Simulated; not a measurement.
## Formation enthalpy of some solids

Method: RPBE (PAW; the unnamed code). References are measured values at room or unstated temperature, uncorrected unless marked, so that the deviations hold thermal and zero-point effects besides the level's error. The table is a random draw of 6 from 7 solids with such references.

Values in eV/atom.

```json
[
 {"solid": "ZrAl3 (I4/mmm, No. 139)", "reference": "-0.502", "RPBE": "-0.480", "deviation (eV/atom)": "+0.022"},
 {"solid": "zinc-blende InAs", "reference": "-0.31", "RPBE": "-0.231", "deviation (eV/atom)": "+0.079"},
 {"solid": "L1₀ (CuAu-type) CuAu", "reference": "-0.093", "RPBE": "-0.054", "deviation (eV/atom)": "+0.039"},
 {"solid": "CsCl-type NiAl", "reference": "-0.640", "RPBE": "-0.637", "deviation (eV/atom)": "+0.003"},
 {"solid": "CsCl-type CoAl", "reference": "-0.537", "RPBE": "-0.560", "deviation (eV/atom)": "-0.023"},
 {"solid": "CsCl-type FeAl", "reference": "-0.260", "RPBE": "-0.257", "deviation (eV/atom)": "+0.003"}
]
```

Over these 6 solids the mean deviation is +0.020 eV/atom, the mean absolute deviation 0.028 eV/atom (median 0.023 eV/atom), and the worst case zinc-blende InAs at +0.079 eV/atom; the value is too high in 5 of 6 cases. Over all 7, from unrounded values, the mean deviation is +0.039 eV/atom and the mean absolute deviation 0.045 eV/atom (median 0.023 eV/atom). Caveats on values not shown: an element that serves as reference has a cell well above its measured volume (1).

Spin–orbit coupling is left out, also for the solids with elements from indium on (zinc-blende InAs, L1₀ (CuAu-type) CuAu); its size isn't shown.

Formation is from the elements' reference phases, gases as molecules.

Differences are worked out from the printed values.

Each level is taken at its own relaxed cell. Caveats: the reference for arsenic is a cell far above its measured volume, its layers driven apart at this level, which has no dispersion term (zinc-blende InAs); the cell is over a tenth larger than the published one: the level's own overestimate first of all, though another phase or state, or a fault of the published cell, is possible (zinc-blende InAs). The unnamed code's density-functional and Hartree–Fock values are scalar-relativistic unless marked +SOC, with PAW data made under PBE.

The unnamed code's runs of these compounds have no spin polarisation, while the reference metals Co and Ni were run with magnetic moments. Common GGAs make CsCl-type FeAl ferromagnetic, so its value here belongs to a non-magnetic state that probably lies above the level's ground state, and its small deviation may be partly luck.

Not in this set, of the solids of all kinds but layered and molecular ones with a reference value in our tables and a result at some level: 414 for no value at RPBE (not run, a failed fit, an unstable or unbound cell, or a value held back for tests); 223 for a reference of another kind, counted apart; 10 for sources at odds; 4 for a run that failed a test (RPBE); 3 for a run that ended without the magnetic order (RPBE); 2 for a high-temperature or high-pressure phase. These can be a level's best or worst cases. At least 137 more with a reference value are held back for tests. Solids without a released value at any level aren't counted. Sums of energies from LAMMPS, tight-binding programs and other DFT programs aren't taken. The metals Ce to Yb are counted apart.

References as tabulated in Wang et al. (2021), doi:10.1038/s41598-021-94550-5; Zhang et al. (2018), doi:10.1038/s41524-018-0065-z; Nepal et al. (2019), arXiv:1905.09348.
